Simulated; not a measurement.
**SiH₄ (singlet): correlated methods under varied settings at distance Si1–H5 = 2.075 Å**

What do other methods and options give for SiH₄ (singlet) at this geometry, and how long do they take?

Method: the settings change from run to run; program: unnamed code, Gaussian basis.

22 further runs of the same task are left out: 18 that didn't finish, 4 set aside as unsound or not needed.

## (1) The system

The geometry derives from a PBE0/def2-TZVP stationary point (not a proven minimum). One bond is set to the value named and the two fragments are kept rigid.

5 atoms, charge 0, spin multiplicity 1.

Atoms are counted from 1 here; the program's logs count them from 0.

Bond lengths: Si1–H2 1.485 Å, Si1–H3 1.485 Å, Si1–H4 1.485 Å. Angles: H2–Si1–H3 109.5°, H2–Si1–H4 109.5°, H3–Si1–H4 109.5°.

Geometry (Å):

```
Si   -0.0107    0.0107    0.0106
H     0.8451    0.8695    0.8675
H    -0.8703   -0.8437    0.8681
H    -0.8654    0.8663   -0.8505
H     1.1891   -1.1911   -1.1817
```

## (2) HF/cc-pVDZ

Contents of in.yaml:

```yaml
crystal:
  periodic: [false, false, false]
  atoms:
    - {symbol: Si, position_ang: [-0.010713, 0.010731, 0.010647]}
    - {symbol: H, position_ang: [0.845137, 0.869476, 0.867478]}
    - {symbol: H, position_ang: [-0.870265, -0.843692, 0.868092]}
    - {symbol: H, position_ang: [-0.865443, 0.866266, -0.850503]}
    - {symbol: H, position_ang: [1.189089, -1.191063, -1.181741]}
basis:
  gaussian: {orbitals: cc-pVDZ}
magnetization: {spin_polarized: true, initial_magnetization: 0}
hamiltonian: {xc: hf}
scf: {lower_state_search: light}
output: {forces: true, orbitals: {seedname: orbitals}}
```

Command:

```sh
$ dft run in.yaml --threads 1 --pin off --events-out ev --progress --plain --max-ram 2393MiB
```

What it wrote:

```text
Functional definition: HF
  name "HF"
  cite "Fock, Z. Phys. 61, 126 (1930) doi:10.1007/BF01340294"
  parent pbe
  exchange = exact_x
  correlation = 0
353 factors; integrals over basis functions are off by at most 1.4e-3 eV
mean field evaluation 1: about -7922.9476 eV, gradient 6.6e0 eV
mean field evaluation 2: about -7922.9611 eV, gradient 6.6e0 eV
mean field evaluation 4: about -7923.4959 eV, gradient 2.7e-1 eV
mean field evaluation 8: about -7923.4962 eV, gradient 8.5e-4 eV
mean field evaluation 16: about -7923.4645 eV, gradient 4.1e-1 eV
mean field evaluation 32: about -7923.4950 eV, gradient 3.2e-1 eV
mean field -7923.49616548 eV, -291.1831133428 hartree, gradient 5.2e-6 eV, S^2 0.000000; 0 other end points of the search recorded, 0 dependent functions left out
the calculation of the forces begins
reference -7923.49616548 eV, -291.1831133428 hartree; 9, 9 occupied and 29, 29 virtual orbitals, 353 factors
Total energy: -7923.49616548 eV, -291.1831133428 hartree
Atom 0 at    -0.010713     0.010731     0.010647 Å, force     1.801363    -1.804354    -1.790247 eV/Å
Atom 1 at     0.845137     0.869476     0.867478 Å, force     0.121156    -0.134821    -0.133803 eV/Å
Atom 2 at    -0.870265    -0.843692     0.868092 Å, force     0.134615    -0.121379    -0.133808 eV/Å
Atom 3 at    -0.865443     0.866266    -0.850503 Å, force     0.134584    -0.134803    -0.120317 eV/Å
Atom 4 at     1.189089    -1.191063    -1.181741 Å, force    -2.191718     2.195357     2.178175 eV/Å
Dipole moment:    -0.135498     0.135723     0.134661 e Å
```

It took 0.3 s on 1 thread of Arm Neoverse V1, shared host.

From the report: ⟨S²⟩ of the determinant 0.000 (pure singlet: 0.00).

## (3) CCSD on RHF/def2-SVP

in.yaml, as its differences from that of step 2:

```diff
@@ -9,6 +9,4 @@
 basis:
-  gaussian: {orbitals: cc-pVDZ}
-magnetization: {spin_polarized: true, initial_magnetization: 0}
-hamiltonian: {xc: hf}
-scf: {lower_state_search: light}
-output: {forces: true, orbitals: {seedname: orbitals}}
+  gaussian: {orbitals: def2-SVP, fitting: {mean_field: def2-universal-jkfit}}
+magnetization: {spin_polarized: false}
+correlation: {method: ccsd, electrons: outside_noble_gas}
```

Launched as before.

What it wrote, cut to the lines that bear on the results:

```text
Functional definition: HF
  name "HF"
  cite "Fock, Z. Phys. 61, 126 (1930) doi:10.1007/BF01340294"
  parent pbe
[...]
200 factors; integrals over basis functions are off by at most 5.2e-1 eV
[...]
mean field -7921.03569711 eV, -291.0926927979 hartree, gradient 1.5e-6 eV, S^2 0.000000; 0 other end points of the search recorded, 0 dependent functions left out
5 core orbitals not correlated: weight in the atoms' cores, before any rotation towards them, 1.000 or more for the frozen orbitals, at most 0.000 for the correlated occupied ones
reference -7921.03569711 eV, -291.0926927979 hartree; 4, 4 occupied and 29, 29 virtual orbitals, 200 factors
second order -3.17786475 eV of doubles, -0.00000000 eV of singles
cycle   1  -3.81064793 eV  change   -6.3e-1 eV  update   6.6e-2
[...]
cycle   9  -4.10063611 eV  change    2.8e-6 eV  update   2.5e-6
Total energy: -7925.13633322 eV, -291.2433883955 hartree
```

Wall time 0.24 s (1 thread of Arm Neoverse V1, shared host).

From the report: correlation -4.1006 eV; T1 0.015; largest double amplitude 0.14.

## (4) CCSD(T) on UHF/6-31G

in.yaml, as its differences from that of step 3:

```diff
@@ -9,4 +9,6 @@
 basis:
-  gaussian: {orbitals: def2-SVP, fitting: {mean_field: def2-universal-jkfit}}
-magnetization: {spin_polarized: false}
-correlation: {method: ccsd, electrons: outside_noble_gas}
+  gaussian: {orbitals: 6-31G}
+magnetization: {spin_polarized: true, initial_magnetization: 0}
+correlation: {method: ccsd_t, electrons: outside_noble_gas}
+accuracy: high
+output: {forces: true}
```

Launched as before.

What it wrote, cut to the lines that bear on the results:

```text
Functional definition: HF
  name "HF"
  cite "Fock, Z. Phys. 61, 126 (1930) doi:10.1007/BF01340294"
  parent pbe
[...]
480 factors; integrals over basis functions are off by at most 3.1e-9 eV
[...]
mean field -7921.71921108 eV, -291.1178114731 hartree, gradient 3.8e-8 eV, S^2 0.000000; 2 other end points of the search recorded, 0 dependent functions left out
5 core orbitals not correlated: weight in the atoms' cores, before any rotation towards them, 1.000 or more for the frozen orbitals, at most 0.000 for the correlated occupied ones
reference -7921.71921108 eV, -291.1178114731 hartree; 4, 4 occupied and 12, 12 virtual orbitals, 480 factors
second order -1.83965591 eV of doubles, -0.00000000 eV of singles
cycle   1  -2.34101571 eV  change   -5.0e-1 eV  update   6.9e-2
[...]
cycle  19  -2.64797115 eV  change   4.6e-10 eV  update  2.2e-10
perturbative correction -0.03550566 eV, -0.0013048090 hartree
[...]
Total energy: -7924.40268789 eV, -291.2164274270 hartree
Atom 0 at    -0.010713     0.010731     0.010647 Å, force     1.640219    -1.642942    -1.630098 eV/Å
Atom 1 at     0.845137     0.869476     0.867478 Å, force     0.427151     0.227758     0.227812 eV/Å
Atom 2 at    -0.870265    -0.843692     0.868092 Å, force    -0.228232    -0.426772     0.228047 eV/Å
Atom 3 at    -0.865443     0.866266    -0.850503 Å, force    -0.226383     0.226525    -0.428550 eV/Å
Atom 4 at     1.189089    -1.191063    -1.181741 Å, force    -1.612755     1.615432     1.602789 eV/Å
Dipole moment:    -0.088572     0.088719     0.088025 e Å
```

Run time: 0.85 s. Hardware: 1 thread of Arm Neoverse V1, shared host.

From the report: ⟨S²⟩ of the determinant 0.000 (pure singlet: 0.00); correlation -2.6835 eV; T1 0.012; largest double amplitude 0.17.

## (5) MP2 on UHF/6-31G

in.yaml, as its differences from that of step 4:

```diff
@@ -11,3 +11,3 @@
 magnetization: {spin_polarized: true, initial_magnetization: 0}
-correlation: {method: ccsd_t, electrons: outside_noble_gas}
+correlation: {method: mp2, electrons: all}
 accuracy: high
```

Launched as before.

What it wrote, cut to the lines that bear on the results:

```text
Functional definition: HF
  name "HF"
  cite "Fock, Z. Phys. 61, 126 (1930) doi:10.1007/BF01340294"
  parent pbe
[...]
480 factors; integrals over basis functions are off by at most 3.1e-9 eV
[...]
mean field -7921.71921108 eV, -291.1178114731 hartree, gradient 3.8e-8 eV, S^2 0.000000; 2 other end points of the search recorded, 0 dependent functions left out
reference -7921.71921108 eV, -291.1178114731 hartree; 9, 9 occupied and 12, 12 virtual orbitals, 480 factors
second order -1.93812168 eV of doubles, -0.00000000 eV of singles
[...]
Total energy: -7923.65733276 eV, -291.1890361312 hartree
Atom 0 at    -0.010713     0.010731     0.010647 Å, force     1.771337    -1.774278    -1.760406 eV/Å
Atom 1 at     0.845137     0.869476     0.867478 Å, force     0.336242     0.113565     0.113938 eV/Å
Atom 2 at    -0.870265    -0.843692     0.868092 Å, force    -0.113962    -0.336053     0.114099 eV/Å
Atom 3 at    -0.865443     0.866266    -0.850503 Å, force    -0.112689     0.112716    -0.336936 eV/Å
Atom 4 at     1.189089    -1.191063    -1.181741 Å, force    -1.880928     1.884051     1.869306 eV/Å
Dipole moment:    -0.110431     0.110615     0.109749 e Å
```

Run time: 0.46 s. Hardware: 1 thread of Arm Neoverse V1, shared host.

From the report: ⟨S²⟩ of the determinant 0.000 (pure singlet: 0.00).

## (6) BCCD(T) on UHF/STO-3G

in.yaml, as its differences from that of step 5:

```diff
@@ -9,6 +9,6 @@
 basis:
-  gaussian: {orbitals: 6-31G}
+  gaussian: {orbitals: STO-3G}
 magnetization: {spin_polarized: true, initial_magnetization: 0}
-correlation: {method: mp2, electrons: all}
+correlation: {method: bccd_t, electrons: all}
 accuracy: high
-output: {forces: true}
+scf: {omitted_lower_state_checks: [cluster_reference]}
```

Launched as before.

What it wrote, cut to the lines that bear on the results:

```text
Functional definition: HF
  name "HF"
  cite "Fock, Z. Phys. 61, 126 (1930) doi:10.1007/BF01340294"
  parent pbe
[...]
203 factors; integrals over basis functions are off by at most 8.9e-9 eV
[...]
mean field -7831.36262871 eV, -287.7972683169 hartree, gradient 8.0e-8 eV, S^2 0.285538; 3 other end points of the search recorded, 0 dependent functions left out
reference -7831.36262871 eV, -287.7972683169 hartree; 9, 9 occupied and 4, 4 virtual orbitals, 203 factors
second order -1.40133869 eV of doubles, -0.00000000 eV of singles
cycle   1  -1.92044239 eV  change   -5.2e-1 eV  update   8.0e-2
[...]
cycle  20  -2.67662674 eV  change   1.5e-11 eV  update  9.0e-10
perturbative correction -0.02847133 eV, -0.0010463020 hartree
Total energy: -7834.06772678 eV, -287.8966788372 hartree
Checks for a lower state left out: cluster_reference
```

It took 0.64 s on 1 thread of Arm Neoverse V1, shared host.

From the report: ⟨S²⟩ of the determinant 0.286 (pure singlet: 0.00); correlation -2.7051 eV; largest double amplitude 0.25.

## (7) CASSCF(12,7)/6-31G*

in.yaml, as its differences from that of step 6:

```diff
@@ -9,6 +9,3 @@
 basis:
-  gaussian: {orbitals: STO-3G}
-magnetization: {spin_polarized: true, initial_magnetization: 0}
-correlation: {method: bccd_t, electrons: all}
-accuracy: high
-scf: {omitted_lower_state_checks: [cluster_reference]}
+  gaussian: {orbitals: "6-31G*"}
+correlation: {active_space: {window: {electrons: 12, orbitals: 7}}}
```

Same command.

What it wrote:

```text
Functional definition: HF
  name "HF"
  cite "Fock, Z. Phys. 61, 126 (1930) doi:10.1007/BF01340294"
  parent pbe
  exchange = exact_x
  correlation = 0
293 factors; integrals over basis functions are off by at most 7.3e-4 eV
mean field evaluation 1: about -7922.4538 eV, gradient 8.9e0 eV
mean field evaluation 2: about -7922.4570 eV, gradient 8.9e0 eV
mean field evaluation 4: about -7922.9226 eV, gradient 3.5e-1 eV
mean field evaluation 8: about -7922.9231 eV, gradient 6.2e-5 eV
mean field -7922.92307265 eV, -291.1620525697 hartree, gradient 1.7e-6 eV, S^2 0.000000; 0 other end points of the search recorded, 0 dependent functions left out
reference -7922.92307265 eV, -291.1620525697 hartree; 9, 9 occupied and 18, 18 virtual orbitals, 293 factors
state -7923.68872726 eV, -291.1901898575 hartree
Total energy: -7923.68872726 eV, -291.1901898575 hartree
```

Wall time 0.31 s (1 thread of Arm Neoverse V1, shared host).

From the report: 49 determinants; active occupations 2.00, 2.00, 2.00, 2.00, 2.00, 1.92, 0.08.

## (8) BCCD(T)/6-31G

in.yaml, as its differences from that of step 7:

```diff
@@ -9,3 +9,7 @@
 basis:
-  gaussian: {orbitals: "6-31G*"}
-correlation: {active_space: {window: {electrons: 12, orbitals: 7}}}
+  gaussian: {orbitals: 6-31G}
+magnetization: {spin_polarized: true, initial_magnetization: 0}
+hamiltonian: {xc: {name: PBE0}}
+correlation: {method: bccd_t, electrons: outside_noble_gas}
+scf: {lower_state_search: light}
+output: {forces: true}
```

Same command.

What it wrote, cut to the lines that bear on the results:

```text
Functional definition: PBE0
  name "PBE0"
  cite "Adamo & Barone, J. Chem. Phys. 110, 6158 (1999) doi:10.1063/1.478522"
  cite "Perdew, Burke & Ernzerhof, Phys. Rev. Lett. 77, 3865 (1996) doi:10.1103/PhysRevLett.77.3865"
  parent pbe
[...]
268 factors; integrals over basis functions are off by at most 1.9e-4 eV
[...]
mean field -7936.00504615 eV, -291.6428062287 hartree, gradient 2.0e-6 eV, S^2 0.000000; 0 other end points of the search recorded, 0 dependent functions left out
5 core orbitals not correlated: weight in the atoms' cores, before any rotation towards them, 1.000 or more for the frozen orbitals, at most 0.000 for the correlated occupied ones
reference -7921.55599569 eV, -291.1118134181 hartree; 4, 4 occupied and 12, 12 virtual orbitals, 268 factors
second order -1.91754055 eV of doubles, -0.11752668 eV of singles
cycle   1  -2.49371143 eV  change   -4.7e-1 eV  update   6.6e-2
[...]
cycle  10  -2.77663643 eV  change    3.7e-7 eV  update   6.4e-7
perturbative correction -0.03654835 eV, -0.0013431270 hartree
[...]
Total energy: -7924.36918047 eV, -291.2151960520 hartree
Atom 0 at    -0.010713     0.010731     0.010647 Å, force     1.641369    -1.644094    -1.631241 eV/Å
Atom 1 at     0.845137     0.869476     0.867478 Å, force     0.428809     0.229755     0.229804 eV/Å
Atom 2 at    -0.870265    -0.843692     0.868092 Å, force    -0.230232    -0.428427     0.230040 eV/Å
Atom 3 at    -0.865443     0.866266    -0.850503 Å, force    -0.228372     0.228515    -0.430220 eV/Å
Atom 4 at     1.189089    -1.191063    -1.181741 Å, force    -1.611575     1.614250     1.601617 eV/Å
Dipole moment:    -0.088527     0.088674     0.087980 e Å
```

It took 1.5 s on 1 thread of Arm Neoverse V1, shared host.

From the report: ⟨S²⟩ of the determinant 0.000 (pure singlet: 0.00); correlation -2.8132 eV; largest double amplitude 0.17.

## (9) CCSD on UHF/6-31++G**

in.yaml, as its differences from that of step 8:

```diff
@@ -9,7 +9,6 @@
 basis:
-  gaussian: {orbitals: 6-31G}
+  gaussian: {orbitals: "6-31++G**"}
 magnetization: {spin_polarized: true, initial_magnetization: 0}
-hamiltonian: {xc: {name: PBE0}}
-correlation: {method: bccd_t, electrons: outside_noble_gas}
-scf: {lower_state_search: light}
+hamiltonian: {pseudopotentials: {relativity: scalar}}
+correlation: {method: ccsd, electrons: outside_noble_gas}
 output: {forces: true}
```

Same command.

What it wrote, cut to the lines that bear on the results:

```text
Functional definition: HF
  name "HF"
  cite "Fock, Z. Phys. 61, 126 (1930) doi:10.1007/BF01340294"
  parent pbe
[...]
415 factors; integrals over basis functions are off by at most 9.9e-4 eV
[...]
mean field -7937.91638357 eV, -291.7130465832 hartree, gradient 1.9e-6 eV, S^2 0.000000; 2 other end points of the search recorded, 0 dependent functions left out
5 core orbitals not correlated: weight in the atoms' cores, before any rotation towards them, 1.000 or more for the frozen orbitals, at most 0.000 for the correlated occupied ones
reference -7937.91638357 eV, -291.7130465832 hartree; 4, 4 occupied and 38, 38 virtual orbitals, 415 factors
second order -3.01686805 eV of doubles, -0.00000000 eV of singles
cycle   1  -3.57586048 eV  change   -5.6e-1 eV  update   6.5e-2
[...]
cycle  11  -3.85289925 eV  change   -1.2e-7 eV  update   2.0e-7
[...]
Total energy: -7941.76928282 eV, -291.8546380192 hartree
Relativity: scalar
Atom 0 at    -0.010713     0.010731     0.010647 Å, force     1.497228    -1.499714    -1.487991 eV/Å
Atom 1 at     0.845137     0.869476     0.867478 Å, force    -0.025682    -0.211904    -0.210911 eV/Å
Atom 2 at    -0.870265    -0.843692     0.868092 Å, force     0.211862     0.025331    -0.210996 eV/Å
Atom 3 at    -0.865443     0.866266    -0.850503 Å, force     0.211200    -0.211466     0.026997 eV/Å
Atom 4 at     1.189089    -1.191063    -1.181741 Å, force    -1.894609     1.897754     1.882901 eV/Å
Dipole moment:    -0.103559     0.103730     0.102919 e Å
```

Wall time 2 s (1 thread of Arm Neoverse V1, shared host).

From the report: ⟨S²⟩ of the determinant 0.000 (pure singlet: 0.00); correlation -3.8529 eV; T1 0.015; largest double amplitude 0.05.

## (10) CCSD on UHF/aug-cc-pVDZ

in.yaml, as its differences from that of step 9:

```diff
@@ -9,5 +9,4 @@
 basis:
-  gaussian: {orbitals: "6-31++G**"}
+  gaussian: {orbitals: aug-cc-pVDZ}
 magnetization: {spin_polarized: true, initial_magnetization: 0}
-hamiltonian: {pseudopotentials: {relativity: scalar}}
 correlation: {method: ccsd, electrons: outside_noble_gas}
```

The command is unchanged.

What it wrote, cut to the lines that bear on the results:

```text
Functional definition: HF
  name "HF"
  cite "Fock, Z. Phys. 61, 126 (1930) doi:10.1007/BF01340294"
  parent pbe
[...]
612 factors; integrals over basis functions are off by at most 7.8e-4 eV
[...]
mean field -7923.52332558 eV, -291.1841114582 hartree, gradient 1.6e-6 eV, S^2 0.000000; 2 other end points of the search recorded, 0 dependent functions left out
5 core orbitals not correlated: weight in the atoms' cores, before any rotation towards them, 1.000 or more for the frozen orbitals, at most 0.000 for the correlated occupied ones
reference -7923.52332558 eV, -291.1841114582 hartree; 4, 4 occupied and 54, 54 virtual orbitals, 612 factors
second order -3.39179954 eV of doubles, -0.00000000 eV of singles
cycle   1  -4.06396230 eV  change   -6.7e-1 eV  update   6.8e-2
[...]
cycle  12  -4.35825641 eV  change   -3.5e-8 eV  update   9.8e-8
[...]
Total energy: -7927.88158200 eV, -291.3442744272 hartree
Atom 0 at    -0.010713     0.010731     0.010647 Å, force     1.639893    -1.642615    -1.629774 eV/Å
Atom 1 at     0.845137     0.869476     0.867478 Å, force     0.175257    -0.022142    -0.021539 eV/Å
Atom 2 at    -0.870265    -0.843692     0.868092 Å, force     0.021906    -0.175294    -0.021484 eV/Å
Atom 3 at    -0.865443     0.866266    -0.850503 Å, force     0.022344    -0.022435    -0.175114 eV/Å
Atom 4 at     1.189089    -1.191063    -1.181741 Å, force    -1.859400     1.862487     1.847910 eV/Å
Dipole moment:    -0.103246     0.103418     0.102609 e Å
```

Wall time 5.5 s (1 thread of Arm Neoverse V1, shared host); peak memory 0.25 GiB.

From the report: ⟨S²⟩ of the determinant 0.000 (pure singlet: 0.00); correlation -4.3583 eV; T1 0.015; largest double amplitude 0.07.

## (11) The runs in one table

Where basis and cores are those of an earlier FCI/6-31G run (-7924.4175 eV), and the state is the same kind, the miss against it is given.

```tsv
level	correlated	functions	energy (eV)	from FCI (meV)	time
HF/cc-pVDZ		38	-7923.4962		0.3 s
CCSD on RHF/def2-SVP	outside noble gas	38	-7925.1363		0.24 s
CCSD(T) on UHF/6-31G	outside noble gas	21	-7924.4027	14.8	0.85 s
MP2 on UHF/6-31G	all	21	-7923.6573		0.46 s
BCCD(T) on UHF/STO-3G	all	13	-7834.0677		0.64 s
CASSCF(12,7)/6-31G*		27	-7923.6887		0.31 s
BCCD(T)/6-31G (on PBE0 orbitals)	outside noble gas	21	-7924.3692	48.3	1.5 s
CCSD on UHF/6-31++G** (relativity set)	outside noble gas	47	-7941.7693		2 s
CCSD on UHF/aug-cc-pVDZ	outside noble gas	63	-7927.8816		5.5 s
```

## (12) Outcome

```
quantity                           value
    runs                               9
quickest    CCSD on RHF/def2-SVP, 0.24 s
 slowest  CCSD on UHF/aug-cc-pVDZ, 5.5 s
```

**Reading.** Total energies in different bases, with other cores or another treatment of relativity can't be set against each other. CCSD on UHF/aug-cc-pVDZ took 23 times as long as CCSD on RHF/def2-SVP; the jobs differ in more than the method. Among the correlated runs with a miss given, it spans +15 to +48 meV. Cores frozen from Kohn-Sham orbitals shift the total energy.
